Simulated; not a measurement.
Ag$_{2}$O:
```
Ag2O
1.0
    4.81205     0.00000     0.00000
    0.00000     4.81205     0.00000
    0.00000     0.00000     4.81205
Ag O
4 2
Cartesian
  1.20301   1.20301   3.60904
  1.20301   3.60904   1.20301
  3.60904   3.60904   3.60904
  3.60904   1.20301   1.20301
  0.00000   0.00000   0.00000
  2.40602   2.40602   2.40602
```

Relaxed with PBE. Special points in fractions of this cell's reciprocal vectors: Γ (0.000, 0.000, 0.000); X (0.000, 0.500, 0.000); M (0.500, 0.500, 0.000); R (0.500, 0.500, 0.500).

List the band energies nearest the Fermi level at these points for PBE (plane waves, PAW).

In eV from the Fermi level; about four levels below and three above (degenerate sets whole), none deeper than 8.9 eV; points with the same levels are listed once.

| k | below | above |
|---|---|---|
| Γ | -0.08 -0.03 -0.03 -0.03 | 2.20 2.20 6.98 6.98 6.98 |
| X | -1.51 -1.51 -0.46 -0.46 | 1.98 1.98 4.75 4.75 |
| M | -1.53 -1.53 -0.78 -0.78 | 2.09 2.09 3.65 3.65 |
| R | -1.74 -0.67 -0.67 -0.67 | 2.69 2.69 2.69 |

Space group Pn-3m. Symmetry was held in the PBE relaxation. No spin polarisation was allowed. The measured gap is 1.20 eV (photoconductivity; temperature not stated; as given in Jiangang He, Cesare Franchini, Journal of Physics Condensed Matter (2017), arXiv:1706.08159), which this level misses. Spin–orbit coupling is left out wherever it is not named.

Potentials: the later of the program's two PAW sets.
